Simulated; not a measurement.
Chalcopyrite ZnSiP2 was calculated with rVV10 (PAW).

Run with plane-wave cutoff 520 eV, 10×10×10 k mesh, Fermi–Dirac smearing 0.01 eV, scalar-relativistic PAW data made under PBE.

Cell (relaxed at this level):

```cif
data_P8Si4Zn4
_chemical_formula_sum 'Zn4 Si4 P8'
_space_group_name_H-M_alt 'I-42d'
_space_group_IT_number 122
_space_group_name_Hall 'I -4 2bw'
_cell_length_a 5.43511
_cell_length_b 5.43511
_cell_length_c 10.57907
_cell_angle_alpha 90.000
_cell_angle_beta 90.000
_cell_angle_gamma 90.000
loop_
_atom_site_label
_atom_site_type_symbol
_atom_site_symmetry_multiplicity
_atom_site_Wyckoff_symbol
_atom_site_fract_x
_atom_site_fract_y
_atom_site_fract_z
_atom_site_occupancy
Zn1 Zn 4 a 0.00000 0.00000 0.00000 1
Si1 Si 4 b 0.00000 0.00000 0.50000 1
P1 P 8 d 0.26731 0.25000 0.12500 1
```
(The calculation used a cell of 8 atoms; values per cell refer to that cell.)

**Question.** Estimate the bulk modulus, band gap and pressure derivative B′ of the bulk modulus that the calculation returns.

**Answer.** 
- bulk modulus = 83.1 GPa
- band gap = 1.39 eV (direct)
- pressure derivative B′ of the bulk modulus = 4.5

Measured, for comparison: band gap 2.1 eV (temperature not stated, no zero-point or thermal correction, single crystal, optical, our sources range from 2.07 to 2.30; as tabulated in Martinez et al. (2015), arXiv:1506.05371). Computed (rounded) less measured: band gap -0.71 eV (-0.68 eV to -0.91 eV over the range).

Note: the bulk modulus comes from volumes at which shape and atoms were relaxed.

The computed numbers hold no vibrational or temperature effects.
